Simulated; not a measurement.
# CHAlO (triplet): PBE, BLYP, r2SCAN, B97M-V, PBE0, B3LYP over vertical spin and charge gaps, def2-QZVPP

Aim: run CHAlO (triplet) with these functionals over vertical spin and charge gaps, and hold them against the top wave-function level at the same points.

Computed with an electronic-structure code, Gaussian basis. Level: def2-QZVPP, all electrons in the functionals.

To be run: PBE, BLYP, r2SCAN, B97M-V, PBE0, B3LYP, at charge 0, triplet; charge 0, singlet; charge 0, quintet; charge 1, doublet; charge 1, quartet.

2 further runs of the same task are left out: 2 set aside as unsound or not needed.

## 1. The system

The geometry is a PBE0/def2-TZVP stationary point (not a proven minimum).

4 atoms, charge 0, spin multiplicity 3.

Atoms are counted from 1 here; the program's logs count them from 0.

Bond lengths: C1–Al2 1.857 Å, C1–H4 1.080 Å, Al2–O3 1.597 Å. Angles: Al2–C1–H4 180.0°, C1–Al2–O3 180.0°.

No dispersion term is added; B97M-V holds VV10 nonlocal correlation. B3LYP takes the VWN-RPA correlation.

The geometry shown and the zero of energy belong to the point charge 0, triplet. The yardstick, UCCSD(T), and other wave-function levels (R restricted, U unrestricted, valence and pair active spaces) come from earlier runs.

## 2. PBE, charge 0, triplet

The input, in.yaml:

```yaml
crystal:
  periodic: [false, false, false]
  atoms:
    - {symbol: C, position_ang: [0.000000, 0.000000, 1.057693]}
    - {symbol: Al, position_ang: [0.000000, 0.000000, -0.799174]}
    - {symbol: O, position_ang: [0.000000, 0.000000, -2.396024]}
    - {symbol: H, position_ang: [0.000000, 0.000000, 2.137505]}
basis:
  gaussian: {orbitals: "def2-QZVPP.json"}
magnetization: {spin_polarized: true, initial_magnetization: 2}
hamiltonian: {xc: {name: PBE}}
output: {orbitals: {seedname: orbitals}}
```

Command:

```
dft run in.yaml --threads 1 --pin off --events-out ev --progress --plain --max-ram 2393MiB
```

The log of the run, cut to the lines that bear on the results:

```text
Functional definition: PBE
  name "PBE"
  cite "Perdew, Burke & Ernzerhof, Phys. Rev. Lett. 77, 3865 (1996) doi:10.1103/PhysRevLett.77.3865"
  parent pbe
[...]
757 factors; their error is unknown
[...]
mean field -9688.14792633 eV, -356.0328694300 hartree, gradient 6.8e-5 eV, S^2 2.009973; 4 other end points of the search recorded, 0 dependent functions left out
reference -9688.14797347 eV, -356.0328711623 hartree; 15, 13 occupied and 199, 201 virtual orbitals, 757 factors
Total energy: -9688.14797347 eV, -356.0328711623 hartree
```

Wall time 12 s (1 thread of Arm Neoverse V2, shared host); peak memory 0.38 GiB.

From the report: ⟨S²⟩ of the determinant 2.010 (pure triplet: 2.00).

## 3. PBE, charge 0, singlet

in.yaml, as its differences from that of step 2:

```diff
@@ -9,3 +9,3 @@
   gaussian: {orbitals: "def2-QZVPP.json"}
-magnetization: {spin_polarized: true, initial_magnetization: 2}
+magnetization: {spin_polarized: true, initial_magnetization: 0}
 hamiltonian: {xc: {name: PBE}}
```

The command is unchanged.

The log of the run, cut to the lines that bear on the results:

```text
Functional definition: PBE
  name "PBE"
  cite "Perdew, Burke & Ernzerhof, Phys. Rev. Lett. 77, 3865 (1996) doi:10.1103/PhysRevLett.77.3865"
  parent pbe
[...]
757 factors; their error is unknown
[...]
mean field -9687.78689858 eV, -356.0196019049 hartree, gradient 1.5e-5 eV, S^2 1.005672; 10 other end points of the search recorded, 0 dependent functions left out
reference -9687.78694494 eV, -356.0196036086 hartree; 14, 14 occupied and 200, 200 virtual orbitals, 757 factors
Total energy: -9687.78694494 eV, -356.0196036086 hartree
```

It took 39 s on 1 thread of Arm Neoverse V2, shared host; peak memory 0.5 GiB.

From the report: ⟨S²⟩ of the determinant 1.006 (pure singlet: 0.00). The determinant is far from a pure spin state, so its energy mixes those of several spin states (harmless only where they are near-degenerate, as at dissociation).

From charge 0, triplet: +34.8 kJ/mol.

## 4. PBE, charge 0, quintet

in.yaml, as its differences from that of step 3:

```diff
@@ -9,3 +9,3 @@
   gaussian: {orbitals: "def2-QZVPP.json"}
-magnetization: {spin_polarized: true, initial_magnetization: 0}
+magnetization: {spin_polarized: true, initial_magnetization: 4}
 hamiltonian: {xc: {name: PBE}}
```

Same command.

The log of the run, cut to the lines that bear on the results:

```text
Functional definition: PBE
  name "PBE"
  cite "Perdew, Burke & Ernzerhof, Phys. Rev. Lett. 77, 3865 (1996) doi:10.1103/PhysRevLett.77.3865"
  parent pbe
[...]
757 factors; their error is unknown
[...]
mean field -9684.61640889 eV, -355.9030885579 hartree, gradient 2.7e-5 eV, S^2 6.006082; 6 other end points of the search recorded, 0 dependent functions left out
reference -9684.61645503 eV, -355.9030902536 hartree; 16, 12 occupied and 198, 202 virtual orbitals, 757 factors
Total energy: -9684.61645503 eV, -355.9030902536 hartree
```

Run time: 13 s. Hardware: 1 thread of Arm Neoverse V2, shared host; peak memory 0.44 GiB.

From the report: ⟨S²⟩ of the determinant 6.006 (pure quintet: 6.00).

From charge 0, triplet: +340.7 kJ/mol.

## 5. PBE, charge 1, doublet

in.yaml, as its differences from that of step 4:

```diff
@@ -9,3 +9,4 @@
   gaussian: {orbitals: "def2-QZVPP.json"}
-magnetization: {spin_polarized: true, initial_magnetization: 4}
+total_charge: 1
+magnetization: {spin_polarized: true, initial_magnetization: 1}
 hamiltonian: {xc: {name: PBE}}
```

Same command.

The log of the run, cut to the lines that bear on the results:

```text
Functional definition: PBE
  name "PBE"
  cite "Perdew, Burke & Ernzerhof, Phys. Rev. Lett. 77, 3865 (1996) doi:10.1103/PhysRevLett.77.3865"
  parent pbe
[...]
757 factors; their error is unknown
[...]
mean field -9678.39287395 eV, -355.6743778672 hartree, gradient 1.5e-5 eV, S^2 1.462598; 11 other end points of the search recorded, 0 dependent functions left out
reference -9678.39291475 eV, -355.6743793667 hartree; 14, 13 occupied and 200, 201 virtual orbitals, 757 factors
Total energy: -9678.39291475 eV, -355.6743793667 hartree
```

Wall time 37 s (1 thread of Arm Neoverse V2, shared host); peak memory 0.45 GiB.

From the report: ⟨S²⟩ of the determinant 1.463 (pure doublet: 0.75). The determinant is far from a pure spin state, so its energy mixes those of several spin states (harmless only where they are near-degenerate, as at dissociation).

From charge 0, triplet: +941.2 kJ/mol.

## 6. PBE, charge 1, quartet

in.yaml, as its differences from that of step 5:

```diff
@@ -10,3 +10,3 @@
 total_charge: 1
-magnetization: {spin_polarized: true, initial_magnetization: 1}
+magnetization: {spin_polarized: true, initial_magnetization: 3}
 hamiltonian: {xc: {name: PBE}}
```

Same command.

The log of the run, cut to the lines that bear on the results:

```text
Functional definition: PBE
  name "PBE"
  cite "Perdew, Burke & Ernzerhof, Phys. Rev. Lett. 77, 3865 (1996) doi:10.1103/PhysRevLett.77.3865"
  parent pbe
[...]
757 factors; their error is unknown
[...]
mean field -9678.05436803 eV, -355.6619380042 hartree, gradient 3.8e-6 eV, S^2 3.759019; 7 other end points of the search recorded, 0 dependent functions left out
reference -9678.05440845 eV, -355.6619394898 hartree; 15, 12 occupied and 199, 202 virtual orbitals, 757 factors
Total energy: -9678.05440845 eV, -355.6619394898 hartree
```

Run time: 19 s. Hardware: 1 thread of Arm Neoverse V2, shared host; peak memory 0.39 GiB.

From the report: ⟨S²⟩ of the determinant 3.759 (pure quartet: 3.75).

From charge 0, triplet: +973.9 kJ/mol.

## 7. BLYP, charge 0, triplet

in.yaml, as its differences from that of step 6:

```diff
@@ -9,5 +9,3 @@
   gaussian: {orbitals: "def2-QZVPP.json"}
-total_charge: 1
-magnetization: {spin_polarized: true, initial_magnetization: 3}
-hamiltonian: {xc: {name: PBE}}
-output: {orbitals: {seedname: orbitals}}
+magnetization: {spin_polarized: true, initial_magnetization: 2}
+hamiltonian: {xc: {name: BLYP}}
```

The command is unchanged.

The log of the run, cut to the lines that bear on the results:

```text
Functional definition: BLYP
  name "BLYP"
  cite "Becke, Phys. Rev. A 38, 3098 (1988) doi:10.1103/PhysRevA.38.3098"
  cite "Lee, Yang & Parr, Phys. Rev. B 37, 785 (1988) doi:10.1103/PhysRevB.37.785"
[...]
757 factors; their error is unknown
[...]
mean field -9695.13463123 eV, -356.2896260994 hartree, gradient 1.8e-5 eV, S^2 2.009570; 4 other end points of the search recorded, 0 dependent functions left out
reference -9695.13494285 eV, -356.2896375512 hartree; 15, 13 occupied and 199, 201 virtual orbitals, 757 factors
Total energy: -9695.13494285 eV, -356.2896375512 hartree
```

It took 13 s on 1 thread of Arm Neoverse V2, shared host; peak memory 0.38 GiB.

From the report: ⟨S²⟩ of the determinant 2.010 (pure triplet: 2.00).

## 8. BLYP, charge 0, singlet

in.yaml, as its differences from that of step 7:

```diff
@@ -9,3 +9,3 @@
   gaussian: {orbitals: "def2-QZVPP.json"}
-magnetization: {spin_polarized: true, initial_magnetization: 2}
+magnetization: {spin_polarized: true, initial_magnetization: 0}
 hamiltonian: {xc: {name: BLYP}}
```

Launched as before.

The log of the run, cut to the lines that bear on the results:

```text
Functional definition: BLYP
  name "BLYP"
  cite "Becke, Phys. Rev. A 38, 3098 (1988) doi:10.1103/PhysRevA.38.3098"
  cite "Lee, Yang & Parr, Phys. Rev. B 37, 785 (1988) doi:10.1103/PhysRevB.37.785"
[...]
757 factors; their error is unknown
[...]
mean field -9694.83669856 eV, -356.2786772758 hartree, gradient 7.2e-5 eV, S^2 1.004978; 10 other end points of the search recorded, 0 dependent functions left out
reference -9694.83700911 eV, -356.2786886883 hartree; 14, 14 occupied and 200, 200 virtual orbitals, 757 factors
Total energy: -9694.83700911 eV, -356.2786886883 hartree
```

It took 40 s on 1 thread of Arm Neoverse V2, shared host; peak memory 0.49 GiB.

From the report: ⟨S²⟩ of the determinant 1.005 (pure singlet: 0.00). The determinant is far from a pure spin state, so its energy mixes those of several spin states (harmless only where they are near-degenerate, as at dissociation).

From charge 0, triplet: +28.7 kJ/mol.

## 9. BLYP, charge 0, quintet

in.yaml, as its differences from that of step 8:

```diff
@@ -9,3 +9,3 @@
   gaussian: {orbitals: "def2-QZVPP.json"}
-magnetization: {spin_polarized: true, initial_magnetization: 0}
+magnetization: {spin_polarized: true, initial_magnetization: 4}
 hamiltonian: {xc: {name: BLYP}}
```

The command is unchanged.

The log of the run, cut to the lines that bear on the results:

```text
Functional definition: BLYP
  name "BLYP"
  cite "Becke, Phys. Rev. A 38, 3098 (1988) doi:10.1103/PhysRevA.38.3098"
  cite "Lee, Yang & Parr, Phys. Rev. B 37, 785 (1988) doi:10.1103/PhysRevB.37.785"
[...]
757 factors; their error is unknown
[...]
mean field -9691.51581532 eV, -356.1566370675 hartree, gradient 1.3e-5 eV, S^2 6.005315; 6 other end points of the search recorded, 0 dependent functions left out
reference -9691.51611187 eV, -356.1566479655 hartree; 16, 12 occupied and 198, 202 virtual orbitals, 757 factors
Total energy: -9691.51611187 eV, -356.1566479655 hartree
```

It took 14 s on 1 thread of Arm Neoverse V2, shared host; peak memory 0.44 GiB.

From the report: ⟨S²⟩ of the determinant 6.005 (pure quintet: 6.00).

From charge 0, triplet: +349.2 kJ/mol.

## 10. BLYP, charge 1, doublet

in.yaml, as its differences from that of step 9:

```diff
@@ -9,3 +9,4 @@
   gaussian: {orbitals: "def2-QZVPP.json"}
-magnetization: {spin_polarized: true, initial_magnetization: 4}
+total_charge: 1
+magnetization: {spin_polarized: true, initial_magnetization: 1}
 hamiltonian: {xc: {name: BLYP}}
```

The command is unchanged.

The log of the run, cut to the lines that bear on the results:

```text
Functional definition: BLYP
  name "BLYP"
  cite "Becke, Phys. Rev. A 38, 3098 (1988) doi:10.1103/PhysRevA.38.3098"
  cite "Lee, Yang & Parr, Phys. Rev. B 37, 785 (1988) doi:10.1103/PhysRevB.37.785"
[...]
757 factors; their error is unknown
[...]
mean field -9685.51609590 eV, -355.9361514456 hartree, gradient 3.7e-5 eV, S^2 1.417571; 13 other end points of the search recorded, 0 dependent functions left out
reference -9685.51639280 eV, -355.9361623565 hartree; 14, 13 occupied and 200, 201 virtual orbitals, 757 factors
Total energy: -9685.51639280 eV, -355.9361623565 hartree
```

Wall time 46 s (1 thread of Arm Neoverse V2, shared host); peak memory 0.49 GiB.

From the report: ⟨S²⟩ of the determinant 1.418 (pure doublet: 0.75). The determinant is far from a pure spin state, so its energy mixes those of several spin states (harmless only where they are near-degenerate, as at dissociation).

From charge 0, triplet: +928.0 kJ/mol.

## 11. BLYP, charge 1, quartet

in.yaml, as its differences from that of step 10:

```diff
@@ -10,3 +10,3 @@
 total_charge: 1
-magnetization: {spin_polarized: true, initial_magnetization: 1}
+magnetization: {spin_polarized: true, initial_magnetization: 3}
 hamiltonian: {xc: {name: BLYP}}
```

Launched as before.

The log of the run, cut to the lines that bear on the results:

```text
Functional definition: BLYP
  name "BLYP"
  cite "Becke, Phys. Rev. A 38, 3098 (1988) doi:10.1103/PhysRevA.38.3098"
  cite "Lee, Yang & Parr, Phys. Rev. B 37, 785 (1988) doi:10.1103/PhysRevB.37.785"
[...]
757 factors; their error is unknown
[...]
mean field -9685.10215955 eV, -355.9209395653 hartree, gradient 1.3e-5 eV, S^2 3.758056; 8 other end points of the search recorded, 0 dependent functions left out
reference -9685.10245151 eV, -355.9209502948 hartree; 15, 12 occupied and 199, 202 virtual orbitals, 757 factors
Total energy: -9685.10245151 eV, -355.9209502948 hartree
```

It took 22 s on 1 thread of Arm Neoverse V2, shared host; peak memory 0.43 GiB.

From the report: ⟨S²⟩ of the determinant 3.758 (pure quartet: 3.75).

From charge 0, triplet: +968.0 kJ/mol.

## 12. r2SCAN, charge 0, triplet

in.yaml, as its differences from that of step 11:

```diff
@@ -9,4 +9,3 @@
   gaussian: {orbitals: "def2-QZVPP.json"}
-total_charge: 1
-magnetization: {spin_polarized: true, initial_magnetization: 3}
-hamiltonian: {xc: {name: BLYP}}
+magnetization: {spin_polarized: true, initial_magnetization: 2}
+hamiltonian: {xc: {name: r2SCAN}}
```

Same command.

The log of the run, cut to the lines that bear on the results:

```text
Functional definition: r2SCAN
  name "r2SCAN"
  cite "Furness, Kaplan, Ning, Perdew & Sun, J. Phys. Chem. Lett. 11, 8208 (2020) doi:10.1021/acs.jpclett.0c02405"
  cite "Furness, Kaplan, Ning, Perdew & Sun, J. Phys. Chem. Lett. 11, 9248 (2020) doi:10.1021/acs.jpclett.0c03077"
  parent r2scan
[...]
757 factors; their error is unknown
[...]
mean field -9693.03254912 eV, -356.2123760066 hartree, gradient 2.7e-5 eV, S^2 2.018296; 0 other end points of the search recorded, 0 dependent functions left out
reference -9693.03256929 eV, -356.2123767480 hartree; 15, 13 occupied and 199, 201 virtual orbitals, 757 factors
Total energy: -9693.03256929 eV, -356.2123767480 hartree
```

It took 9.5 s on 1 thread of Arm Neoverse V2, shared host; peak memory 0.28 GiB.

From the report: ⟨S²⟩ of the determinant 2.018 (pure triplet: 2.00).

## 13. r2SCAN, charge 0, singlet

in.yaml, as its differences from that of step 12:

```diff
@@ -9,3 +9,3 @@
   gaussian: {orbitals: "def2-QZVPP.json"}
-magnetization: {spin_polarized: true, initial_magnetization: 2}
+magnetization: {spin_polarized: true, initial_magnetization: 0}
 hamiltonian: {xc: {name: r2SCAN}}
```

The command is unchanged.

The log of the run, cut to the lines that bear on the results:

```text
Functional definition: r2SCAN
  name "r2SCAN"
  cite "Furness, Kaplan, Ning, Perdew & Sun, J. Phys. Chem. Lett. 11, 8208 (2020) doi:10.1021/acs.jpclett.0c02405"
  cite "Furness, Kaplan, Ning, Perdew & Sun, J. Phys. Chem. Lett. 11, 9248 (2020) doi:10.1021/acs.jpclett.0c03077"
  parent r2scan
[...]
757 factors; their error is unknown
[...]
mean field -9692.73097374 eV, -356.2012933160 hartree, gradient 2.7e-5 eV, S^2 1.011567; 9 other end points of the search recorded, 0 dependent functions left out
reference -9692.73099337 eV, -356.2012940375 hartree; 14, 14 occupied and 200, 200 virtual orbitals, 757 factors
Total energy: -9692.73099337 eV, -356.2012940375 hartree
```

Run time: 75 s. Hardware: 1 thread of Arm Neoverse V2, shared host; peak memory 0.55 GiB.

From the report: ⟨S²⟩ of the determinant 1.012 (pure singlet: 0.00). The determinant is far from a pure spin state, so its energy mixes those of several spin states (harmless only where they are near-degenerate, as at dissociation).

From charge 0, triplet: +29.1 kJ/mol.

(Part 1 of 3 ends here.)
